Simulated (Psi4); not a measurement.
# C3H6 (SMILES C=CC): BLYP/cc-pVDZ

What is the vertical ionisation energy of C3H6 at BLYP/cc-pVDZ? 

Program for the calculation: Psi4 1.11.

2 further runs of the same task are left out: 2 set aside as unsound or not needed.

**Measured values to compare with.**

From NIST CCCBDB, for the gas: dipole moment 0.36 D.

The runs below are set against these values where they give the same quantity.

## 1. Starting point

C3H6 has 9 atoms, charge 0, and is taken as a singlet. SMILES: `C=CC`. The shape is that of a PBE0-D4/def2-TZVP optimisation.

Bond lengths: C1–C2 1.325 Å, C2–C3 1.490 Å, C1–H4 1.086 Å, C1–H5 1.084 Å, C2–H6 1.088 Å, C3–H7 1.095 Å, C3–H8 1.095 Å, C3–H9 1.092 Å. Some angles: C1–C2–C3 125.1°, C1–C2–H6 118.7°, C3–C2–H6 116.2°, C2–C1–H4 121.4°, C2–C1–H5 121.6°, C2–C3–H7 111.0°, C2–C3–H8 111.0°, C2–C3–H9 111.5°, H4–C1–H5 117.0°, H7–C3–H8 106.6°.

## 2. A single-point energy at BLYP/cc-pVDZ

job.py

```python
import psi4

psi4.set_memory('1600 MB')
psi4.set_num_threads(1)
psi4.set_output_file('run.log', False)

molecule = psi4.geometry("""
0 1
C     -2.13425669     1.04709725    -1.09641910
C      0.29782084     0.50323407    -0.84546347
C      1.40765699    -1.02725512     1.24041623
H     -3.52396128     0.38304749     0.25964837
H     -2.82608542     2.17280710    -2.66111233
H      1.61949529     1.21225931    -2.25312046
H      2.38407848    -2.69342665     0.49945461
H      2.81644782     0.06311685     2.29185984
H     -0.04138500    -1.66125824     2.56492527
units bohr
symmetry c1
""")

psi4.set_options({
    'basis': 'cc-pVDZ',
    'puream': True,
    'e_convergence': 1e-09,
    'd_convergence': 1e-08,
    'scf_type': 'pk',
    'dft_radial_points': 99,
    'dft_spherical_points': 590,
})

e = psi4.energy("blyp")
print('E =', round(e, 9))
for k, v in sorted(psi4.core.scalar_variables().items()):
    print(f'{k:45s} {v:18.10f}')
```

Launch:

```bash
$ python job.py
```

run.log:

```text
[...]
  Running in c1 symmetry.
[...]
  Nuclear repulsion =   70.998120808223661
[...]
  Multiplicity = 1
[...]
  Nalpha       = 12
  Nbeta        = 12
[...]
    Number of basis functions: 72
[...]
   @RKS iter   1:  -117.36425644511770   -8.28078e-02   1.23202e-02 DIIS/ADIIS
[...]
   @RKS iter  11:  -117.83043081041542   -8.22808e-12   5.26899e-09 DIIS
[...]
    Orbital Energies [Eh]
    ---------------------
    Doubly Occupied:
       1A     -9.921629     2A     -9.919037     3A     -9.908536
       4A     -0.703705     5A     -0.609097     6A     -0.486984
       7A     -0.408193     8A     -0.365140     9A     -0.359554
      10A     -0.318910    11A     -0.294938    12A     -0.215910
[...]
  @RKS Final Energy:  -117.83043081041542
   => Energetics <=
    Nuclear Repulsion Energy =             70.9981208082236606
    One-Electron Energy =                -297.3818190485860669
    Two-Electron Energy =                 126.9763459416076046
    DFT Exchange-Correlation Energy =     -18.4230785116606199
    Empirical Dispersion Energy =           0.0000000000000000
    VV10 Nonlocal Energy =                  0.0000000000000000
    Total Energy =                       -117.8304308104154217
[...]
 Multipole Moments:
 ------------------------------------------------------------------------------------
     Multipole            Electronic (a.u.)      Nuclear  (a.u.)        Total (a.u.)
 ------------------------------------------------------------------------------------
 L = 1.  Multiply by 2.5417464519 to convert [e a0] to [Debye]
 Dipole X            :         -0.4014181            0.5462822            0.1448642
 Dipole Y            :          0.6055276           -0.6666795           -0.0611519
 Dipole Z            :         -0.8347405            0.8939091            0.0591686
 Magnitude           :                                                    0.1680062
[...]
```

Standard output:

```text
E = -117.83043081
CURRENT ENERGY                                   -117.8304308104
CURRENT REFERENCE ENERGY                         -117.8304308104
DD SOLVATION ENERGY                                 0.0000000000
DFT FUNCTIONAL TOTAL ENERGY                      -117.8304308104
DFT TOTAL ENERGY                                 -117.8304308104
DFT VV10 ENERGY                                     0.0000000000
DFT XC ENERGY                                     -18.4230785117
GRID ELECTRONS ALPHA                               12.0000002604
GRID ELECTRONS BETA                                12.0000002604
GRID ELECTRONS TOTAL                               24.0000005209
NUCLEAR REPULSION ENERGY                           70.9981208082
ONE-ELECTRON ENERGY                              -297.3818190486
PCM POLARIZATION ENERGY                             0.0000000000
PE ENERGY                                           0.0000000000
SCF ITERATION ENERGY                             -117.8304308104
SCF ITERATIONS                                     11.0000000000
SCF TOTAL ENERGY                                 -117.8304308104
TWO-ELECTRON ENERGY                               126.9763459416
XC GRID RADIAL POINTS                              99.0000000000
XC GRID SPHERICAL POINTS                          590.0000000000
XC GRID TOTAL POINTS                           496895.0000000000
```

Run time: 17 s. Hardware: 1 thread of AMD EPYC 7R43 (Zen 3), shared host; peak memory 0.8 GiB.

## 3. The doublet cation: energy and gradient at UBLYP/cc-pVDZ

calc.dat

```
memory 1600 mb

molecule {
  1 2
  C     -1.129400     0.554100    -0.580200
  C      0.157600     0.266300    -0.447400
  C      0.744900    -0.543600     0.656400
  H     -1.864800     0.202700     0.137400
  H     -1.495500     1.149800    -1.408200
  H      0.857000     0.641500    -1.192300
  H      1.261600    -1.425300     0.264300
  H      1.490400     0.033400     1.212800
  H     -0.021900    -0.879100     1.357300
  symmetry c1
  no_reorient
  no_com
}

set reference uks
set puream true
set e_convergence 1e-09
set d_convergence 1e-08
set scf_type pk
set dft_radial_points 99
set dft_spherical_points 590
set maxiter 100

energy_value, wavefunction = gradient('blyp/cc-pVDZ', return_wfn=True)
oeprop(wavefunction, 'LOWDIN_CHARGES', 'MAYER_INDICES', 'QUADRUPOLE')
print_variables()
```

Launch:

```bash
$ psi4 -n 1 calc.dat calc.out
```

calc.out:

```text
[...]
  Running in c1 symmetry.
[...]
  Nuclear repulsion =   70.998120861376321
[...]
  Multiplicity = 2
[...]
  Nalpha       = 12
  Nbeta        = 11
[...]
    Number of basis functions: 72
[...]
   @UKS iter   1:  -117.23005363172385    5.13950e-02   9.28123e-03 DIIS/ADIIS
[...]
   @UKS iter  12:  -117.48040666157466   -7.40386e-12   7.47522e-09 DIIS
[...]
   @S^2 Observed:                7.514854068E-01
[...]
  @UKS Final Energy:  -117.48040666157466
   => Energetics <=
    Nuclear Repulsion Energy =             70.9981208613763215
    One-Electron Energy =                -290.7570762199577530
    Two-Electron Energy =                 120.4057414828897947
    DFT Exchange-Correlation Energy =     -18.1271927858830253
    Empirical Dispersion Energy =           0.0000000000000000
    VV10 Nonlocal Energy =                  0.0000000000000000
    Total Energy =                       -117.4804066615746621
[...]
  -Total Gradient:
     Atom            X                  Y                   Z
    ------   -----------------  -----------------  -----------------
       1        0.088792503280    -0.018579834672     0.007192473210
       2       -0.105727196965     0.033172121331    -0.025570097834
       3        0.037217972228    -0.012902961804     0.010785309236
       4        0.009143460380     0.003697238793    -0.007892347408
       5        0.004878283480    -0.007292073038     0.010053713575
       6       -0.007864571042    -0.004279337867     0.008470868511
       7       -0.015068058011     0.010212609774     0.007773100268
       8       -0.017830515234    -0.007593121967    -0.003787744666
       9        0.006458453844     0.003565095875    -0.007024947233
[...]
 Multipole Moments:
 ------------------------------------------------------------------------------------
     Multipole            Electronic (a.u.)      Nuclear  (a.u.)        Total (a.u.)
 ------------------------------------------------------------------------------------
 L = 1.  Multiply by 2.5417464519 to convert [e a0] to [Debye]
 Dipole X            :          1.9000243           -2.1440833           -0.2440590
 Dipole Y            :         -2.3437506            2.6150030            0.2712524
 Dipole Z            :          3.1487019           -3.5071427           -0.3584408
 Magnitude           :                                                    0.5114904
 L = 2.  Multiply by 1.3450342976 to convert [e a0^2] to [Debye ang]
 Quadrupole XX       :        -84.1492883           76.3972305           -7.7520578
 Quadrupole XY       :         30.9994080          -32.8875001           -1.8880922
[...]
```

Run time: 32 s. Hardware: 1 thread of AMD EPYC 7R43 (Zen 3), shared host; peak memory 0.8 GiB.

## 4. What came out

Level: BLYP/cc-pVDZ.

```
                                          quantity          value
                        singlet C3H6: total energy  -117.83043 Eh
                       singlet C3H6: dipole moment         0.43 D
                         singlet C3H6: HOMO energy       -5.88 eV
                         singlet C3H6: LUMO energy       -0.14 eV
                       singlet C3H6: HOMO–LUMO gap        5.74 eV
                      doublet cation: total energy  -117.48041 Eh
doublet cation: HOMO energy (highest over α and β)      -14.37 eV
 doublet cation: LUMO energy (lowest over α and β)      -13.12 eV
                              doublet cation: ⟨S²⟩          0.751
          doublet cation: largest force on an atom     5.848 eV/Å
vertical ionisation energy (to the doublet cation)       9.525 eV
```

What this shows: Removing an electron at fixed nuclei costs 9.52 eV (220 kcal/mol). The negative HOMO energy of the first species, 5.88 eV, lies 3.65 eV below that difference. At BLYP/cc-pVDZ: Experiment gives 0.36 D for the dipole moment (NIST CCCBDB), so the computed value is 0.07 D (19 %) too high.
